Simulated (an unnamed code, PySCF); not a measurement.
# How well does each level of theory give the lattice constant a of zinc-blende AlAs?

Reference value: 5.649 Å (measured, static lattice: zero-point anharmonic expansion removed; as tabulated in Mejia-Rodriguez and Trickey (2018), arXiv:1807.09216).

Problem. Which of these levels comes closest to the reference?
(A) CCSD (PySCF)
(B) LC-ωPBE (unnamed code)
(C) MP2 (PySCF)
(D) Hartree–Fock (unnamed code)

Solution. A, CCSD (PySCF)

| level (code) | value (Å) | error (%) |
|---|---|---|
| LC-ωPBE (unnamed code) | 5.616 | -0.58 |
| Hartree–Fock (unnamed code) | 5.745 | +1.70 |
| MP2 (PySCF) | 5.620 ± 0.02 | -0.51 |
| CCSD (PySCF) | 5.644 ± 0.02 | -0.09 |

Closest of the ranked levels: CCSD (-0.09 %). Among them Hartree–Fock (+1.70 %) misses by most. Within 1 %: LC-ωPBE, MP2, CCSD.

A ± on a computed value is a rough bar: the spread of its extrapolation, a floor set from checks against published values, or a statistical error. The unnamed code's density-functional and Hartree–Fock values are scalar-relativistic unless marked +SOC, with PAW data made under PBE.

Differences are worked out from the printed values.
